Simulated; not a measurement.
# BeTe: computed property card

BeTe:
```
BeTe
1.0
    0.00000     2.82856     2.82856
    2.82856     0.00000     2.82856
    2.82856     2.82856     0.00000
Te Be
1 1
Cartesian
  4.24284   4.24284   4.24284
  0.00000   0.00000   0.00000
```

Space group F-43m (No. 216), zinc blende; conventional cell a = 5.6571 Å, b = 5.6571 Å, c = 5.6571 Å, α = 90.00°, β = 90.00°, γ = 90.00°.

Method: r²SCAN (plane waves, PAW). Structure relaxed to zero pressure with the same functional. Other levels are named where they apply.

**Cell and energy**

```json
{
 "volume_per_atom": "22.63 Å³",
 "density": "5.01 g/cm³",
 "Formation energy from the elements (no fitted shifts)": "-0.47 eV/atom"
}
```

**Electronic structure**

```json
{
 "band_gap": "2.38 eV (indirect)",
 "valence_band_maximum": "at Γ",
 "conduction_band_minimum": "at X (3 equivalent valleys)",
 "smallest_direct_gap_on_the_standard_path": "4.04 eV",
 "electron_effective_mass": "0.25, 0.25, 2.1 mₑ (principal values)",
 "Electron effective mass with spin–orbit coupling": "0.25, 0.25, 2.1 mₑ (principal values)",
 "Hole effective mass, band 1 of 3 at the edge": "0.35 along [100], 2.6 along [110], 0.82 along [111] (mₑ)",
 "Hole effective mass, band 2 of 3 at the edge": "0.35 along [100], 0.35 along [110], 0.82 along [111] (mₑ)",
 "Hole effective mass, band 3 of 3 at the edge": "0.21 along [100], 0.14 along [110], 0.12 along [111] (mₑ)",
 "Hole effective mass with spin–orbit coupling, band 1 of 2 at the edge": "0.32 along [100], 0.62 along [110], 0.76 along [111] (mₑ)",
 "Hole effective mass with spin–orbit coupling, band 2 of 2 at the edge": "0.22 along [100], 0.17 along [110], 0.16 along [111] (mₑ)",
 "HSE06 gap on the r²SCAN cell": "2.69 eV",
 "Gap with spin–orbit coupling": "2.09 eV"
}
```

**Mechanics**

```json
{
  "Bulk modulus (Birch–Murnaghan fit)": "59.3 GPa",
  "Pressure derivative B′": "3.9",
  "Elastic constants (relaxed ions, GPa)": "C11 = 101, C12 = 38.3, C44 = 52.3",
  "mechanical_stability": "stable (all eigenvalues of C positive)",
  "hill_bulk_and_shear_moduli": "59.3 and 42.7 GPa",
  "Young's modulus": "103 GPa",
  "Poisson's ratio": "0.21",
  "debye_temperature_from_the_elastic_constants": "340 K",
  "Piezoelectric stress constants (proper, relaxed ions, C/m²)": "e14 = e25 = e36 = 0.25"
}
```

**Dielectric response**

```json
{
 "Electronic dielectric constant ε∞ (DFPT)": "6.88",
 "Static dielectric constant ε0 (ions relaxed, cell fixed)": "8.18",
 "Born charges (a third of the trace)": "Te -1.44, Be +1.44 e",
 "Largest static χ(2) component": "16 pm/V"
}
```

**Phonons**

```json
{
  "Highest zone-centre frequency (without LO–TO term)": "455 cm⁻¹",
  "zone_centre_stability": "no imaginary mode at Γ"
}
```

**Charges**

```json
{
 "bader_charges": "Te -1.55, Be +1.55 e"
}
```

Measured values beside these (the calculation is for a static lattice, so differences also hold thermal and zero-point effects unless the basis says static lattice):

| quantity | measured | r²SCAN | basis and source |
|---|---|---|---|
| gap (eV) | 2.80 | 2.38 (2.09 with spin–orbit coupling); HSE06 2.69 | temperature not stated; as given in arXiv:1807.05623 |
| a (Å) | 5.626 | 5.657 | temperature not stated; as given in Fabio Bernardini, Maria Peressi, Vincenzo Fiorentini, Physical review. B, Condensed matter (2000), arXiv:cond-mat/0007180 |
| B₀ (GPa) | 67.0 | 59.3 | room temperature; as given in arXiv:2303.01780 |

The cell was relaxed with r²SCAN under the symmetry of its start. Signs of piezoelectric constants follow the polarity of the cell as given. The references are the lowest solids computed at this level, not always the standard phases. Scalar-relativistic: spin–orbit coupling is off unless named, which matters more the heavier the elements.

Potentials: the later of the program's two PAW sets.
